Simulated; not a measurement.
# B2HF (triplet): one geometry, many settings

Aim: run B2HF (triplet) at one geometry under a spread of methods and options, and see what each costs and gives.

Method: the settings change from run to run; program: unnamed code, Gaussian basis.

28 further runs of the same task are left out: 12 that didn't finish, 16 set aside as unsound or not needed.

### 1 The geometry

The geometry is a PBE0/def2-TZVP stationary point (not a proven minimum).

4 atoms, charge 0, spin multiplicity 3.

Atoms are counted from 1 here; the program's logs count them from 0.

Bond lengths: B1–B2 1.633 Å, B2–F3 1.328 Å, B2–H4 1.205 Å. Angles: B1–B2–F3 125.5°, B1–B2–H4 114.3°, F3–B2–H4 120.2°.

### 2 MRCISD+Q(8,5)/STO-3G

Contents of in.yaml:

```yaml
crystal:
  periodic: [false, false, false]
  atoms:
    - {symbol: B, position_ang: [0.000000, -0.285996, 1.615495]}
    - {symbol: B, position_ang: [0.000000, 0.444539, 0.154784]}
    - {symbol: F, position_ang: [0.000000, -0.177695, -1.018097]}
    - {symbol: H, position_ang: [0.000000, 1.648828, 0.202133]}
basis:
  gaussian: {orbitals: STO-3G, point_charges: [{charge: -0.50, position_ang: [3.555, 0.904, -0.274]}]}
magnetization: {spin_polarized: false, initial_magnetization: 2}
correlation: {method: fic_mrcisd_q, electrons: outside_noble_gas, active_space: {window: {electrons: 8, orbitals: 5}}}
accuracy: high
```

Started as:

```sh
dft run in.yaml --threads 1 --pin off --events-out ev --progress --plain --max-ram 2393MiB
```

Standard output:

```text
Functional definition: HF
  name "HF"
  cite "Fock, Z. Phys. 61, 126 (1930) doi:10.1007/BF01340294"
  parent pbe
  exchange = exact_x
  correlation = 0
274 factors; integrals over basis functions are off by at most 3.6e-8 eV
mean field evaluation 1: about -4003.8663 eV, gradient 1.8e1 eV
mean field evaluation 2: about -4003.9168 eV, gradient 1.8e1 eV
mean field evaluation 4: about -4006.3385 eV, gradient 3.0e0 eV
mean field evaluation 8: about -4006.6224 eV, gradient 1.2e-1 eV
mean field evaluation 16: about -4006.5547 eV, gradient 6.2e-1 eV
mean field -4006.62254571 eV, -147.2406627684 hartree, gradient 2.4e-8 eV, S^2 2.000000; 4 other end points of the search recorded, 0 dependent functions left out
reference -4006.62254571 eV, -147.2406627684 hartree; 11, 9 occupied and 5, 7 virtual orbitals, 274 factors
state -4006.62331345 eV, -147.2406909823 hartree
contracted CI cycle   1: correlation 0.00000000 eV, 0.0000000000 hartree, residual 1.08e1 eV
contracted CI cycle   2: correlation -2.20714563 eV, -0.0811111058 hartree, residual 2.53e0 eV
contracted CI cycle   3: correlation -2.37345505 eV, -0.0872228644 hartree, residual 8.95e-1 eV
contracted CI cycle   4: correlation -2.39585346 eV, -0.0880459908 hartree, residual 3.29e-1 eV
contracted CI cycle   5: correlation -2.39857580 eV, -0.0881460348 hartree, residual 1.35e-1 eV
contracted CI cycle   6: correlation -2.39895119 eV, -0.0881598300 hartree, residual 5.12e-2 eV
contracted CI cycle   7: correlation -2.39902025 eV, -0.0881623681 hartree, residual 2.56e-2 eV
contracted CI cycle   8: correlation -2.39903516 eV, -0.0881629160 hartree, residual 1.29e-2 eV
contracted CI cycle   9: correlation -2.39903839 eV, -0.0881630346 hartree, residual 6.29e-3 eV
contracted CI cycle  10: correlation -2.39903916 eV, -0.0881630630 hartree, residual 3.33e-3 eV
contracted CI cycle  11: correlation -2.39903942 eV, -0.0881630725 hartree, residual 1.87e-3 eV
contracted CI cycle  12: correlation -2.39903949 eV, -0.0881630750 hartree, residual 8.52e-4 eV
contracted CI cycle  13: correlation -2.39903950 eV, -0.0881630755 hartree, residual 3.27e-4 eV
contracted CI cycle  14: correlation -2.39903950 eV, -0.0881630756 hartree, residual 1.44e-4 eV
contracted CI cycle  15: correlation -2.39903950 eV, -0.0881630756 hartree, residual 6.50e-5 eV
contracted CI cycle  16: correlation -2.39903950 eV, -0.0881630756 hartree, residual 3.11e-5 eV
contracted CI cycle  17: correlation -2.39903950 eV, -0.0881630756 hartree, residual 1.30e-5 eV
contracted CI cycle  18: correlation -2.39903950 eV, -0.0881630756 hartree, residual 6.02e-6 eV
state -4006.62331345 eV, -147.2406909823 hartree; corrected -4009.17861723 eV, -147.3345966642 hartree
WARN: 3 active orbitals are nearly empty or full. The corrections depend on them more than the energy does, and are more stable in an active space without them
Total energy: -4009.17861723 eV, -147.3345966642 hartree
```

Wall time 3.7 s (1 thread of Intel Xeon at 2.50GHz, shared host).

From the report: 25 determinants; active occupations 2.00, 2.00, 2.00, 1.00, 1.00. The report marks this result as in doubt.

### 3 MP2 on ROHF/STO-3G

Contents of in.yaml:

```yaml
crystal:
  periodic: [false, false, false]
  atoms:
    - {symbol: B, position_ang: [0.000000, -0.285996, 1.615495]}
    - {symbol: B, position_ang: [0.000000, 0.444539, 0.154784]}
    - {symbol: F, position_ang: [0.000000, -0.177695, -1.018097]}
    - {symbol: H, position_ang: [0.000000, 1.648828, 0.202133]}
basis:
  gaussian: {orbitals: STO-3G}
magnetization: {spin_polarized: false, initial_magnetization: 2}
correlation: {method: mp2, electrons: valence}
```

The command is unchanged.

Standard output:

```text
Functional definition: HF
  name "HF"
  cite "Fock, Z. Phys. 61, 126 (1930) doi:10.1007/BF01340294"
  parent pbe
  exchange = exact_x
  correlation = 0
212 factors; integrals over basis functions are off by at most 2.1e-4 eV
mean field evaluation 1: about -4003.8366 eV, gradient 1.8e1 eV
mean field evaluation 2: about -4003.8880 eV, gradient 1.8e1 eV
mean field evaluation 4: about -4006.3081 eV, gradient 3.0e0 eV
mean field evaluation 8: about -4006.5977 eV, gradient 1.3e-1 eV
mean field evaluation 16: about -4005.7204 eV, gradient 1.3e-2 eV
mean field evaluation 32: about -4005.7207 eV, gradient 1.7e-1 eV
mean field -4006.59786207 eV, -147.2397556616 hartree, gradient 2.9e-6 eV, S^2 2.000000; 6 other end points of the search recorded, 0 dependent functions left out
mean field evaluation 64: about -4005.7258 eV, gradient 1.3e-2 eV
3 core orbitals not correlated: weight in the atoms' cores, before any rotation towards them, 1.000 or more for the frozen orbitals, at most 0.000 for the correlated occupied ones
reference -4006.59786207 eV, -147.2397556616 hartree; 8, 6 occupied and 5, 7 virtual orbitals, 212 factors
second order -1.88834443 eV of doubles, -0.00158799 eV of singles
Total energy: -4008.48779449 eV, -147.3092093969 hartree
```

It took 2.1 s on 1 thread of Intel Xeon at 2.50GHz, shared host.

### 4 CASCI(2,4)/6-31G

Changes to in.yaml since step 3:

```diff
@@ -8,4 +8,4 @@
 basis:
-  gaussian: {orbitals: STO-3G}
+  gaussian: {orbitals: 6-31G}
 magnetization: {spin_polarized: false, initial_magnetization: 2}
-correlation: {method: mp2, electrons: valence}
+correlation: {active_space: {window: {electrons: 2, orbitals: 4}, fixed_orbitals: true, states: [{multiplicity: 3, weights: [1, 0.5, 1]}]}}
```

Same command.

Standard output:

```text
Functional definition: HF
  name "HF"
  cite "Fock, Z. Phys. 61, 126 (1930) doi:10.1007/BF01340294"
  parent pbe
  exchange = exact_x
  correlation = 0
622 factors; integrals over basis functions are off by at most 1.6e-7 eV
mean field evaluation 1: about -4059.2073 eV, gradient 2.1e1 eV
mean field evaluation 2: about -4059.2116 eV, gradient 2.1e1 eV
mean field evaluation 4: about -4061.3047 eV, gradient 3.0e0 eV
mean field evaluation 8: about -4061.5684 eV, gradient 1.4e-1 eV
mean field evaluation 16: about -4060.6759 eV, gradient 3.0e-1 eV
mean field evaluation 32: about -4061.5685 eV, gradient 1.9e-1 eV
mean field -4061.56883691 eV, -149.2599017261 hartree, gradient 2.5e-6 eV, S^2 2.000000; 6 other end points of the search recorded, 0 dependent functions left out
reference -4061.56883691 eV, -149.2599017261 hartree; 11, 9 occupied and 18, 20 virtual orbitals, 622 factors
state -4061.56883698 eV, -149.2599017286 hartree
state -4060.15786765 eV, -149.2080495623 hartree
state -4057.23372920 eV, -149.1005894562 hartree
Total energy: -4059.55260000 eV, -149.1858063864 hartree
```

Wall time 3 s (1 thread of Intel Xeon at 2.50GHz, shared host).

From the report: 8 determinants; active occupations (of the averaged states) 0.80, 0.60, 0.60, 0.00.

### 5 CASCI(2,6)/6-31G

Changes to in.yaml since step 4:

```diff
@@ -10,2 +10,4 @@
 magnetization: {spin_polarized: false, initial_magnetization: 2}
-correlation: {active_space: {window: {electrons: 2, orbitals: 4}, fixed_orbitals: true, states: [{multiplicity: 3, weights: [1, 0.5, 1]}]}}
+correlation: {active_space: {window: {electrons: 2, orbitals: 6}, fixed_orbitals: true, states: [{multiplicity: 3, weights: [0.5, 1]}], root: 0}}
+accuracy: high
+output: {forces: true}
```

Same command.

Standard output:

```text
Functional definition: HF
  name "HF"
  cite "Fock, Z. Phys. 61, 126 (1930) doi:10.1007/BF01340294"
  parent pbe
  exchange = exact_x
  correlation = 0
667 factors; integrals over basis functions are off by at most 3.7e-9 eV
mean field evaluation 1: about -4059.2073 eV, gradient 2.1e1 eV
mean field evaluation 2: about -4059.2116 eV, gradient 2.1e1 eV
mean field evaluation 4: about -4061.3047 eV, gradient 3.0e0 eV
mean field evaluation 8: about -4061.5684 eV, gradient 1.4e-1 eV
mean field evaluation 16: about -4061.5688 eV, gradient 4.6e-8 eV
mean field evaluation 32: about -4061.1269 eV, gradient 1.0e0 eV
mean field -4061.56883694 eV, -149.2599017273 hartree, gradient 4.6e-8 eV, S^2 2.000000; 6 other end points of the search recorded, 0 dependent functions left out
reference -4061.56883694 eV, -149.2599017273 hartree; 11, 9 occupied and 18, 20 virtual orbitals, 667 factors
state -4061.57162559 eV, -149.2600042081 hartree
state -4060.23709155 eV, -149.2109609871 hartree
the calculation of the forces begins
Total energy: -4061.57162559 eV, -149.2600042081 hartree
Atom 0 at     0.000000    -0.285996     1.615495 Å, force     0.000000    -0.236778     0.114545 eV/Å
Atom 1 at     0.000000     0.444539     0.154784 Å, force     0.000000     1.472426     1.841465 eV/Å
Atom 2 at     0.000000    -0.177695    -1.018097 Å, force     0.000000    -0.843177    -1.677383 eV/Å
Atom 3 at     0.000000     1.648828     0.202133 Å, force    -0.000000    -0.392471    -0.278627 eV/Å
Dipole moment:     0.000000     0.063893     0.340528 e Å
```

It took 5.5 s on 1 thread of Intel Xeon at 2.50GHz, shared host.

From the report: 16 determinants; active occupations (of the averaged states) 1.00, 0.67, 0.33, 0.00, 0.00, 0.00.

### 6 NEVPT4(SD)(2,5)/STO-3G

Contents of in.yaml:

```yaml
crystal:
  periodic: [false, false, false]
  atoms:
    - {symbol: B, position_ang: [0.000000, -0.285996, 1.615495]}
    - {symbol: B, position_ang: [0.000000, 0.444539, 0.154784]}
    - {symbol: F, position_ang: [0.000000, -0.177695, -1.018097]}
    - {symbol: H, position_ang: [0.000000, 1.648828, 0.202133]}
basis:
  gaussian: {orbitals: STO-3G}
magnetization: {spin_polarized: false, initial_magnetization: 2}
correlation: {method: fic_nevpt4_sd, electrons: outside_noble_gas, active_space: {window: {electrons: 2, orbitals: 5}}}
accuracy: high
scf: {lower_state_search: off}
```

The command is unchanged.

Standard output:

```text
Functional definition: HF
  name "HF"
  cite "Fock, Z. Phys. 61, 126 (1930) doi:10.1007/BF01340294"
  parent pbe
  exchange = exact_x
  correlation = 0
these checks for a lower state are left out or cut short: stability, starts, cluster_reference, orbital_swaps, neighbouring_geometries, increment
274 factors; integrals over basis functions are off by at most 4.5e-8 eV
mean field evaluation 1: about -4003.8366 eV, gradient 1.8e1 eV
mean field evaluation 2: about -4003.8882 eV, gradient 1.8e1 eV
mean field evaluation 4: about -4006.3084 eV, gradient 3.0e0 eV
mean field evaluation 8: about -4006.5980 eV, gradient 1.3e-1 eV
mean field -4006.59813818 eV, -147.2397658084 hartree, gradient 1.8e-8 eV, S^2 2.000000; 0 other end points of the search recorded, 0 dependent functions left out
reference -4006.59813818 eV, -147.2397658084 hartree; 11, 9 occupied and 5, 7 virtual orbitals, 274 factors
state -4006.63573580 eV, -147.2411474955 hartree
state -4006.63573580 eV, -147.2411474955 hartree; corrected -4009.05348651 eV, -147.3299981953 hartree
WARN: 1 active orbitals are nearly empty or full. The corrections depend on them more than the energy does, and are more stable in an active space without them
Total energy: -4009.05348651 eV, -147.3299981953 hartree
Checks for a lower state left out: stability, starts, cluster_reference, orbital_swaps, neighbouring_geometries, increment
```

Wall time 2.8 s (1 thread of Intel Xeon at 2.50GHz, shared host).

From the report: 12 determinants; active occupations 1.00, 1.00, 0.00, 0.00, 0.00. The report marks this result as in doubt.

(Continued in part 2 of 2.)
